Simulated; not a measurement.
# C₃H₃F₃: single points with varied inputs

Aim: run C₃H₃F₃ under a spread of inputs, and see what each costs and gives.

The runs use an electronic-structure code, Gaussian basis; the settings change from run to run.

## (1) The relaxed structure

An earlier PBE0-D4 in a triple-zeta def2 set relaxation fixed the geometry.

SMILES `CC(F)=C(F)F`, 9 atoms, charge 0, spin multiplicity 1.

Atoms are counted from 1 here; the program's logs count them from 0.

Bond lengths: C1–C2 1.476 Å, C1–H7 1.093 Å, C1–H8 1.093 Å, C1–H9 1.089 Å, C2–F3 1.343 Å, C2–C4 1.323 Å, C4–F5 1.311 Å, C4–F6 1.317 Å. Angles: C2–C1–H7 110.4°, C2–C1–H8 110.4°, C2–C1–H9 110.6°, H7–C1–H8 107.9°, H7–C1–H9 108.7°, H8–C1–H9 108.7°, C1–C2–F3 115.6°, C1–C2–C4 126.9°, F3–C2–C4 117.6°, C2–C4–F5 124.8°, C2–C4–F6 123.6°, F5–C4–F6 111.5°.

Coordinates:

```
C    -0.1682   -0.9289    0.6965
C     0.3375   -0.0505   -0.3762
F     1.2482   -0.6014   -1.1948
C    -0.0126    1.2045   -0.6059
F     0.4638    1.9500   -1.5737
F    -0.8930    1.8606    0.1213
H     0.6537   -1.2599    1.3372
H    -0.6413   -1.8176    0.2698
H    -0.8994   -0.4032    1.3089
```

## (2) r2SCANh/aug-cc-pVDZ

This run has unrestricted orbitals.

The input, in.yaml:

```yaml
crystal:
  periodic: [false, false, false]
  atoms:
    - {symbol: C, position_ang: [-0.168240, -0.928920, 0.696475]}
    - {symbol: C, position_ang: [0.337484, -0.050488, -0.376227]}
    - {symbol: F, position_ang: [1.248177, -0.601405, -1.194849]}
    - {symbol: C, position_ang: [-0.012628, 1.204488, -0.605924]}
    - {symbol: F, position_ang: [0.463754, 1.949977, -1.573734]}
    - {symbol: F, position_ang: [-0.893032, 1.860647, 0.121300]}
    - {symbol: H, position_ang: [0.653693, -1.259902, 1.337170]}
    - {symbol: H, position_ang: [-0.641345, -1.817590, 0.269813]}
    - {symbol: H, position_ang: [-0.899362, -0.403208, 1.308877]}
basis:
  gaussian: {orbitals: aug-cc-pVDZ}
magnetization: {spin_polarized: true, initial_magnetization: 0}
hamiltonian: {xc: {name: r2SCANh}}
output: {forces: true}
```

Launch:

```console
$ dft run in.yaml --threads 4 --pin off --events-out ev --progress --plain --max-ram 10444MiB
```

Output, shortened:

```text
Functional definition: r2SCANh
  name "r2SCANh"
  cite "Bursch, Neugebauer, Ehlert & Grimme, J. Chem. Phys. 156, 134105 (2022) doi:10.1063/5.0086040"
  cite "Furness, Kaplan, Ning, Perdew & Sun, J. Phys. Chem. Lett. 11, 8208 (2020) doi:10.1021/acs.jpclett.0c02405"
  cite "Furness, Kaplan, Ning, Perdew & Sun, J. Phys. Chem. Lett. 11, 9248 (2020) doi:10.1021/acs.jpclett.0c03077"
  parent r2scan
[...]
1434 factors; their error is unknown
[...]
mean field -11304.99014906 eV, -415.4507251803 hartree, gradient 5.2e-5 eV, S^2 0.000000; 0 other end points of the search recorded, 0 dependent functions left out
[...]
reference -11304.99017603 eV, -415.4507261716 hartree; 24, 24 occupied and 141, 141 virtual orbitals, 1434 factors
Total energy: -11304.99017603 eV, -415.4507261716 hartree
Atom 0 at    -0.168240    -0.928920     0.696475 Å, force     0.022161    -0.022108    -0.015003 eV/Å
Atom 1 at     0.337484    -0.050488    -0.376227 Å, force    -0.230692    -0.182648     0.375384 eV/Å
Atom 2 at     1.248177    -0.601405    -1.194849 Å, force     0.372896    -0.199362    -0.349053 eV/Å
Atom 3 at    -0.012628     1.204488    -0.605924 Å, force     0.054945    -0.120430    -0.003509 eV/Å
Atom 4 at     0.463754     1.949977    -1.573734 Å, force     0.213091     0.317870    -0.424651 eV/Å
Atom 5 at    -0.893032     1.860647     0.121300 Å, force    -0.381519     0.290475     0.311368 eV/Å
Atom 6 at     0.653693    -1.259902     1.337170 Å, force     0.127393    -0.047268     0.094453 eV/Å
Atom 7 at    -0.641345    -1.817590     0.269813 Å, force    -0.071066    -0.132540    -0.069053 eV/Å
Atom 8 at    -0.899362    -0.403208     1.308877 Å, force    -0.107209     0.096011     0.080065 eV/Å
Dipole moment:    -0.152186    -0.219508     0.299379 e Å
```

Wall time 4.2 s (4 threads of Intel Xeon Platinum 8488C, shared host); peak memory 0.6 GiB.

Largest force 0.572 eV/Å, dipole 1.93 D, ⟨S²⟩ 0.000.

## (3) B97/def2-mTZVP

Options: high accuracy.

Edit in.yaml of step 2 so:

```diff
@@ -13,5 +13,4 @@
 basis:
-  gaussian: {orbitals: aug-cc-pVDZ}
-magnetization: {spin_polarized: true, initial_magnetization: 0}
-hamiltonian: {xc: {name: r2SCANh}}
-output: {forces: true}
+  gaussian: {orbitals: def2-mTZVP}
+hamiltonian: {xc: {name: B97}}
+accuracy: high
```

Launched as before.

Output, shortened:

```text
Functional definition: B97
  name "B97"
  cite "Becke, J. Chem. Phys. 107, 8554 (1997) doi:10.1063/1.475007"
[...]
      + integral(e_c_pw_opposite_spin*poly(b97_u_opposite, cos0, cos1, cos2))
2531 factors; integrals over basis functions are off by at most 1.9e-8 eV
[...]
mean field -11309.97931725 eV, -415.6340737295 hartree, gradient 5.2e-8 eV, S^2 0.000000; 0 other end points of the search recorded, 0 dependent functions left out
reference -11309.97931919 eV, -415.6340738010 hartree; 24, 24 occupied and 99, 99 virtual orbitals, 2531 factors
Total energy: -11309.97931919 eV, -415.6340738010 hartree
```

Wall time 6 s (4 threads of Intel Xeon Platinum 8488C, shared host); peak memory 0.72 GiB.

## (4) SPW92/aug-pcseg-2

Edit in.yaml of step 3 so:

```diff
@@ -13,4 +13,4 @@
 basis:
-  gaussian: {orbitals: def2-mTZVP}
-hamiltonian: {xc: {name: B97}}
-accuracy: high
+  gaussian: {orbitals: aug-pcseg-2}
+hamiltonian: {xc: {name: SPW92}}
+output: {forces: true}
```

Launched as before.

Output, shortened:

```text
Functional definition: SPW92
  name "SPW92"
  cite "Dirac, Proc. Camb. Phil. Soc. 26, 376 (1930) doi:10.1017/S0305004100016108"
  cite "Slater, Phys. Rev. 81, 385 (1951) doi:10.1103/PhysRev.81.385"
  cite "Perdew & Wang, Phys. Rev. B 45, 13244 (1992) doi:10.1103/PhysRevB.45.13244"
[...]
1380 factors; their error is unknown
[...]
mean field -11233.66052784 eV, -412.8294099496 hartree, gradient 3.3e-5 eV, S^2 0.000000; 0 other end points of the search recorded, 0 dependent functions left out
[...]
reference -11233.66059067 eV, -412.8294122586 hartree; 24, 24 occupied and 321, 321 virtual orbitals, 1380 factors
Total energy: -11233.66059067 eV, -412.8294122586 hartree
Atom 0 at    -0.168240    -0.928920     0.696475 Å, force     0.241026     0.403771    -0.503031 eV/Å
Atom 1 at     0.337484    -0.050488    -0.376227 Å, force     0.024539    -0.517457     0.240121 eV/Å
Atom 2 at     1.248177    -0.601405    -1.194849 Å, force    -0.059413     0.053086     0.044287 eV/Å
Atom 3 at    -0.012628     1.204488    -0.605924 Å, force    -0.093973     0.311620    -0.048040 eV/Å
Atom 4 at     0.463754     1.949977    -1.573734 Å, force     0.013476    -0.046365     0.007926 eV/Å
Atom 5 at    -0.893032     1.860647     0.121300 Å, force     0.002252    -0.037483     0.016280 eV/Å
Atom 6 at     0.653693    -1.259902     1.337170 Å, force     0.227686    -0.090507     0.183062 eV/Å
Atom 7 at    -0.641345    -1.817590     0.269813 Å, force    -0.136691    -0.247256    -0.117225 eV/Å
Atom 8 at    -0.899362    -0.403208     1.308877 Å, force    -0.218902     0.170589     0.176621 eV/Å
Dipole moment:    -0.148549    -0.218114     0.294234 e Å
```

It took 2.2 s on 4 threads of Intel Xeon Platinum 8488C, shared host.

Largest force 0.689 eV/Å, dipole 1.90 D.

## (5) B3LYP5/def2-TZVPD

This run has multiplicity 3, atoms shaken by 0.15 Å.

The input, in.yaml:

```yaml
crystal:
  periodic: [false, false, false]
  atoms:
    - {symbol: C, position_ang: [-0.094144, -1.034013, 0.626347]}
    - {symbol: C, position_ang: [0.318843, 0.024841, -0.541676]}
    - {symbol: F, position_ang: [1.363689, -0.742212, -1.114444]}
    - {symbol: C, position_ang: [0.269322, 1.348943, -0.483994]}
    - {symbol: F, position_ang: [0.450032, 1.780629, -1.256127]}
    - {symbol: F, position_ang: [-1.081840, 2.003868, -0.094034]}
    - {symbol: H, position_ang: [0.567580, -1.441078, 1.389413]}
    - {symbol: H, position_ang: [-0.638545, -1.801399, 0.233719]}
    - {symbol: H, position_ang: [-0.908594, -0.472129, 1.511801]}
basis:
  gaussian: {orbitals: def2-TZVPD}
magnetization: {spin_polarized: true, initial_magnetization: 2}
hamiltonian: {xc: {name: B3LYP5}}
```

Launched as before.

Output, shortened:

```text
Functional definition: B3LYP5
  name "B3LYP5"
  cite "Stephens, Devlin, Chabalowski & Frisch, J. Phys. Chem. 98, 11623 (1994) doi:10.1021/j100096a001"
  cite "Becke, Phys. Rev. A 38, 3098 (1988) doi:10.1103/PhysRevA.38.3098"
  cite "Lee, Yang & Parr, Phys. Rev. B 37, 785 (1988) doi:10.1103/PhysRevB.37.785"
  cite "Vosko, Wilk & Nusair, Can. J. Phys. 58, 1200 (1980) doi:10.1139/p80-159"
[...]
1266 factors; their error is unknown
[...]
mean field -11293.36955394 eV, -415.0236761866 hartree, gradient 6.6e-5 eV, S^2 2.004808; 0 other end points of the search recorded, 0 dependent functions left out
reference -11293.36983674 eV, -415.0236865791 hartree; 25, 23 occupied and 233, 235 virtual orbitals, 1266 factors
Total energy: -11293.36983674 eV, -415.0236865791 hartree
```

It took 4.4 s on 4 threads of Intel Xeon Platinum 8488C, shared host; peak memory 0.84 GiB.

⟨S²⟩ 2.005.

## (6) revPBE/def2-TZVPD

Set apart from the defaults: density fitting with cc-pVTZ-jkfit.

The input, in.yaml:

```yaml
crystal:
  periodic: [false, false, false]
  atoms:
    - {symbol: C, position_ang: [-0.168240, -0.928920, 0.696475]}
    - {symbol: C, position_ang: [0.337484, -0.050488, -0.376227]}
    - {symbol: F, position_ang: [1.248177, -0.601405, -1.194849]}
    - {symbol: C, position_ang: [-0.012628, 1.204488, -0.605924]}
    - {symbol: F, position_ang: [0.463754, 1.949977, -1.573734]}
    - {symbol: F, position_ang: [-0.893032, 1.860647, 0.121300]}
    - {symbol: H, position_ang: [0.653693, -1.259902, 1.337170]}
    - {symbol: H, position_ang: [-0.641345, -1.817590, 0.269813]}
    - {symbol: H, position_ang: [-0.899362, -0.403208, 1.308877]}
basis:
  gaussian: {orbitals: def2-TZVPD, fitting: {mean_field: cc-pVTZ-jkfit}}
hamiltonian: {xc: {name: revPBE}}
```

Launched as before.

Output:

```text
Functional definition: revPBE
  name "revPBE"
  cite "Zhang & Yang, Phys. Rev. Lett. 80, 890 (1998) doi:10.1103/PhysRevLett.80.890"
  cite "Perdew, Burke & Ernzerhof, Phys. Rev. Lett. 77, 3865 (1996) doi:10.1103/PhysRevLett.77.3865"
  parameter kappa = 1.245
  parameter beta = 0.06672455060314922
  exchange = pbe_x(kappa = kappa, mu = beta*pi^2/3)
  correlation = pbe_c(beta = beta)
564 factors; integrals over basis functions are off by at most 8.2e-1 eV
mean field evaluation 1: about -11302.5120 eV, gradient 6.2e1 eV
mean field evaluation 2: about -11291.4047 eV, gradient 8.6e1 eV
mean field evaluation 4: about -11310.5785 eV, gradient 8.0e0 eV
mean field evaluation 8: about -11310.7071 eV, gradient 2.7e-1 eV
mean field evaluation 16: about -11310.7072 eV, gradient 4.5e-5 eV
mean field -11310.70718326 eV, -415.6608223122 hartree, gradient 4.5e-5 eV, S^2 0.000000; 0 other end points of the search recorded, 0 dependent functions left out
reference -11310.70725753 eV, -415.6608250414 hartree; 24, 24 occupied and 234, 234 virtual orbitals, 564 factors
Total energy: -11310.70725753 eV, -415.6608250414 hartree
```

Run time: 1.3 s. Hardware: 4 threads of Intel Xeon Platinum 8488C, shared host.

## (7) B3LYP5/aug-cc-pVTZ

Options: charge +1, multiplicity 2, atoms shaken by 0.15 Å, relativity set to none.

The input, in.yaml:

```yaml
crystal:
  periodic: [false, false, false]
  atoms:
    - {symbol: C, position_ang: [-0.297081, -1.034128, 0.754936]}
    - {symbol: C, position_ang: [0.306338, 0.032555, -0.462041]}
    - {symbol: F, position_ang: [1.495287, -0.592467, -0.887289]}
    - {symbol: C, position_ang: [-0.003622, 1.195243, -0.743060]}
    - {symbol: F, position_ang: [0.267149, 1.860720, -1.380492]}
    - {symbol: F, position_ang: [-1.006276, 1.962871, 0.227127]}
    - {symbol: H, position_ang: [0.556746, -1.370515, 1.367826]}
    - {symbol: H, position_ang: [-0.713723, -1.761395, 0.208508]}
    - {symbol: H, position_ang: [-0.811757, -0.316007, 1.275831]}
basis:
  gaussian: {orbitals: aug-cc-pVTZ}
total_charge: 1
magnetization: {spin_polarized: true, initial_magnetization: 1}
hamiltonian: {xc: {name: B3LYP5}, pseudopotentials: {relativity: none}}
```

The command is unchanged.

Output, shortened:

```text
Functional definition: B3LYP5
  name "B3LYP5"
  cite "Stephens, Devlin, Chabalowski & Frisch, J. Phys. Chem. 98, 11623 (1994) doi:10.1021/j100096a001"
  cite "Becke, Phys. Rev. A 38, 3098 (1988) doi:10.1103/PhysRevA.38.3098"
  cite "Lee, Yang & Parr, Phys. Rev. B 37, 785 (1988) doi:10.1103/PhysRevB.37.785"
  cite "Vosko, Wilk & Nusair, Can. J. Phys. 58, 1200 (1980) doi:10.1139/p80-159"
[...]
1401 factors; their error is unknown
[...]
mean field -11290.97507827 eV, -414.9356808285 hartree, gradient 8.0e-5 eV, S^2 0.752655; 0 other end points of the search recorded, 0 dependent functions left out
reference -11290.97533611 eV, -414.9356903041 hartree; 24, 23 occupied and 321, 322 virtual orbitals, 1401 factors
Total energy: -11290.97533611 eV, -414.9356903041 hartree
```

Run time: 7.5 s. Hardware: 4 threads of Intel Xeon Platinum 8488C, shared host; peak memory 1.4 GiB.

⟨S²⟩ 0.753.

## (8) r2SCANh/aug-pcseg-2

Options: charge -1, multiplicity 2, D4 dispersion.

The input, in.yaml:

```yaml
crystal:
  periodic: [false, false, false]
  atoms:
    - {symbol: C, position_ang: [-0.168240, -0.928920, 0.696475]}
    - {symbol: C, position_ang: [0.337484, -0.050488, -0.376227]}
    - {symbol: F, position_ang: [1.248177, -0.601405, -1.194849]}
    - {symbol: C, position_ang: [-0.012628, 1.204488, -0.605924]}
    - {symbol: F, position_ang: [0.463754, 1.949977, -1.573734]}
    - {symbol: F, position_ang: [-0.893032, 1.860647, 0.121300]}
    - {symbol: H, position_ang: [0.653693, -1.259902, 1.337170]}
    - {symbol: H, position_ang: [-0.641345, -1.817590, 0.269813]}
    - {symbol: H, position_ang: [-0.899362, -0.403208, 1.308877]}
basis:
  gaussian: {orbitals: aug-pcseg-2}
total_charge: -1
magnetization: {spin_polarized: true, initial_magnetization: 1}
hamiltonian: {xc: {name: r2SCANh}, dispersion: d4}
output: {forces: true}
```

Launched as before.

Output, shortened:

```text
Functional definition: r2SCANh
  name "r2SCANh"
  cite "Bursch, Neugebauer, Ehlert & Grimme, J. Chem. Phys. 156, 134105 (2022) doi:10.1063/5.0086040"
  cite "Furness, Kaplan, Ning, Perdew & Sun, J. Phys. Chem. Lett. 11, 8208 (2020) doi:10.1021/acs.jpclett.0c02405"
  cite "Furness, Kaplan, Ning, Perdew & Sun, J. Phys. Chem. Lett. 11, 9248 (2020) doi:10.1021/acs.jpclett.0c03077"
  parent r2scan
[...]
1380 factors; their error is unknown
[...]
mean field -11307.93582454 eV, -415.5589767576 hartree, gradient 5.1e-6 eV, S^2 0.750084; 10 other end points of the search recorded, 0 dependent functions left out
[...]
reference -11307.93586640 eV, -415.5589782960 hartree; 25, 24 occupied and 320, 321 virtual orbitals, 1380 factors
Total energy: -11307.98020298 eV, -415.5606076354 hartree
Atom 0 at    -0.168240    -0.928920     0.696475 Å, force     0.016859     0.005156    -0.022906 eV/Å
Atom 1 at     0.337484    -0.050488    -0.376227 Å, force    -0.234216     0.057867     0.254192 eV/Å
Atom 2 at     1.248177    -0.601405    -1.194849 Å, force     0.184293    -0.026557    -0.210181 eV/Å
Atom 3 at    -0.012628     1.204488    -0.605924 Å, force    -0.012287    -0.424308     0.236822 eV/Å
Atom 4 at     0.463754     1.949977    -1.573734 Å, force     0.142059     0.253270    -0.304632 eV/Å
Atom 5 at    -0.893032     1.860647     0.121300 Å, force    -0.087021     0.131890     0.036346 eV/Å
Atom 6 at     0.653693    -1.259902     1.337170 Å, force    -0.042903     0.015045    -0.009004 eV/Å
Atom 7 at    -0.641345    -1.817590     0.269813 Å, force     0.003989     0.035452     0.029743 eV/Å
Atom 8 at    -0.899362    -0.403208     1.308877 Å, force     0.029228    -0.047814    -0.010380 eV/Å
Dipole moment:     0.561481     1.402740    -1.414008 e Å
```

It took 61 s on 4 threads of Intel Xeon Platinum 8488C, shared host; peak memory 2.3 GiB.

Largest force 0.486 eV/Å, ⟨S²⟩ 0.750.

## (9) r2SCANh/cc-pVTZ-DK

Set apart from the defaults: a grid of angular degree 47, high accuracy.

Edit in.yaml of step 8 so:

```diff
@@ -13,6 +13,5 @@
 basis:
-  gaussian: {orbitals: aug-pcseg-2}
-total_charge: -1
-magnetization: {spin_polarized: true, initial_magnetization: 1}
-hamiltonian: {xc: {name: r2SCANh}, dispersion: d4}
+  gaussian: {orbitals: cc-pVTZ-DK, final_grid: {core_spheres: 20, valence_spheres: 16, degree: 47}}
+hamiltonian: {xc: {name: r2SCANh}}
+accuracy: high
 output: {forces: true}
```

The command is unchanged.

Output, shortened:

```text
Functional definition: r2SCANh
  name "r2SCANh"
  cite "Bursch, Neugebauer, Ehlert & Grimme, J. Chem. Phys. 156, 134105 (2022) doi:10.1063/5.0086040"
  cite "Furness, Kaplan, Ning, Perdew & Sun, J. Phys. Chem. Lett. 11, 8208 (2020) doi:10.1021/acs.jpclett.0c02405"
  cite "Furness, Kaplan, Ning, Perdew & Sun, J. Phys. Chem. Lett. 11, 9248 (2020) doi:10.1021/acs.jpclett.0c03077"
  parent r2scan
[...]
3952 factors; integrals over basis functions are off by at most 2.2e-8 eV
[...]
mean field -11316.30865106 eV, -415.8666724569 hartree, gradient 5.8e-8 eV, S^2 0.000000; 0 other end points of the search recorded, 0 dependent functions left out
[...]
reference -11316.30865168 eV, -415.8666724796 hartree; 24, 24 occupied and 198, 198 virtual orbitals, 3952 factors
Total energy: -11316.30865168 eV, -415.8666724796 hartree
Relativity: scalar
Atom 0 at    -0.168240    -0.928920     0.696475 Å, force    -0.024636    -0.027392     0.044547 eV/Å
Atom 1 at     0.337484    -0.050488    -0.376227 Å, force    -0.124891     0.044175     0.128511 eV/Å
Atom 2 at     1.248177    -0.601405    -1.194849 Å, force     0.097192    -0.049295    -0.092501 eV/Å
Atom 3 at    -0.012628     1.204488    -0.605924 Å, force     0.043443    -0.121503     0.011066 eV/Å
Atom 4 at     0.463754     1.949977    -1.573734 Å, force     0.041457     0.057323    -0.080158 eV/Å
Atom 5 at    -0.893032     1.860647     0.121300 Å, force    -0.073724     0.056016     0.059770 eV/Å
Atom 6 at     0.653693    -1.259902     1.337170 Å, force    -0.060764     0.019549    -0.050251 eV/Å
Atom 7 at    -0.641345    -1.817590     0.269813 Å, force     0.039647     0.062992     0.032537 eV/Å
Atom 8 at    -0.899362    -0.403208     1.308877 Å, force     0.062276    -0.041866    -0.053522 eV/Å
Dipole moment:    -0.145944    -0.200429     0.281841 e Å
```

Wall time 9.5 s (4 threads of Intel Xeon Platinum 8488C, shared host); peak memory 1.4 GiB.

Largest force 0.185 eV/Å, dipole 1.80 D.

## (10) SVWN5/def2-SVPD

Options: density fitting with def2-universal-jkfit, a grid of angular degree 47, the search for lower states set to off.

Edit in.yaml of step 9 so:

```diff
@@ -13,5 +13,5 @@
 basis:
-  gaussian: {orbitals: cc-pVTZ-DK, final_grid: {core_spheres: 20, valence_spheres: 16, degree: 47}}
-hamiltonian: {xc: {name: r2SCANh}}
-accuracy: high
+  gaussian: {orbitals: def2-SVPD, fitting: {mean_field: def2-universal-jkfit}, final_grid: {core_spheres: 20, valence_spheres: 16, degree: 47}}
+hamiltonian: {xc: {name: SVWN5}}
+scf: {lower_state_search: off}
 output: {forces: true}
```

Same command.

Output, shortened:

```text
Functional definition: SVWN5
  name "SVWN5"
  cite "Dirac, Proc. Camb. Phil. Soc. 26, 376 (1930) doi:10.1017/S0305004100016108"
  cite "Slater, Phys. Rev. 81, 385 (1951) doi:10.1103/PhysRev.81.385"
  cite "Vosko, Wilk & Nusair, Can. J. Phys. 58, 1200 (1980) doi:10.1139/p80-159"
[...]
510 factors; integrals over basis functions are off by at most 2.3e-1 eV
[...]
mean field -11221.57249558 eV, -412.3851829575 hartree, gradient 3.7e-6 eV, S^2 0.000000; 0 other end points of the search recorded, 0 dependent functions left out
[...]
reference -11221.57254004 eV, -412.3851845915 hartree; 24, 24 occupied and 129, 129 virtual orbitals, 510 factors
Total energy: -11221.57254004 eV, -412.3851845915 hartree
Atom 0 at    -0.168240    -0.928920     0.696475 Å, force     0.278256     0.458032    -0.576568 eV/Å
Atom 1 at     0.337484    -0.050488    -0.376227 Å, force     0.259987    -1.007132     0.209693 eV/Å
Atom 2 at     1.248177    -0.601405    -1.194849 Å, force    -0.090798     0.079930     0.068378 eV/Å
Atom 3 at    -0.012628     1.204488    -0.605924 Å, force    -0.257755     0.937627    -0.175797 eV/Å
Atom 4 at     0.463754     1.949977    -1.573734 Å, force     0.007472    -0.079474     0.032502 eV/Å
Atom 5 at    -0.893032     1.860647     0.121300 Å, force     0.021285    -0.064418     0.007208 eV/Å
Atom 6 at     0.653693    -1.259902     1.337170 Å, force     0.425199    -0.169566     0.334407 eV/Å
Atom 7 at    -0.641345    -1.817590     0.269813 Å, force    -0.248262    -0.459420    -0.220653 eV/Å
Atom 8 at    -0.899362    -0.403208     1.308877 Å, force    -0.395385     0.304420     0.320830 eV/Å
Dipole moment:    -0.151284    -0.228901     0.303181 e Å
Checks for a lower state left out: stability, starts, cluster_reference, orbital_swaps, neighbouring_geometries, increment
```

It took 0.6 s on 4 threads of Intel Xeon Platinum 8488C, shared host.

Largest force 1.061 eV/Å, dipole 1.96 D.

## (11) The runs in one table

| level | charge | multiplicity | geometry | functions | energy (eV) | time |
| --- | --- | --- | --- | --- | --- | --- |
| r2SCANh/aug-cc-pVDZ | 0 | 1 | relaxed | 165 | -11304.990 | 4.2 s |
| B97/def2-mTZVP | 0 | 1 | relaxed | 123 | -11309.979 | 6 s |
| SPW92/aug-pcseg-2 | 0 | 1 | relaxed | 345 | -11233.661 | 2.2 s |
| B3LYP5/def2-TZVPD | 0 | 3 | shaken | 258 | -11293.370 | 4.4 s |
| revPBE/def2-TZVPD | 0 | 1 | relaxed | 258 | -11310.707 | 1.3 s |
| B3LYP5/aug-cc-pVTZ | 1 | 2 | shaken | 345 | -11290.975 | 7.5 s |
| r2SCANh/aug-pcseg-2 | -1 | 2 | relaxed | 345 | -11307.980 | 61 s |
| r2SCANh/cc-pVTZ-DK | 0 | 1 | relaxed | 222 | -11316.309 | 9.5 s |
| SVWN5/def2-SVPD | 0 | 1 | relaxed | 153 | -11221.573 | 0.6 s |

## (12) Summary of results

| quantity | value |
| --- | --- |
| runs | 9 |
| quickest | SVWN5/def2-SVPD, 0.6 s |
| slowest | r2SCANh/aug-pcseg-2, 61 s |
| spread of total energies, same state and geometry | 94.7 eV |
| dipole, same state and geometry | 1.80 to 1.96 D |

**Reading.** r2SCANh/aug-pcseg-2 took 102 times as long as SVWN5/def2-SVPD. The jobs differ in tasks and options as well as level. The totals spread over 95 eV; they can't be compared across methods or bases. At the PBE0-D4/def2-TZVP geometry and in the same state, the sound runs without point charges leave forces up to 1.06 eV/Å (SVWN5/def2-SVPD). At that geometry and state the dipole changes by 9 % between the lowest and highest value.
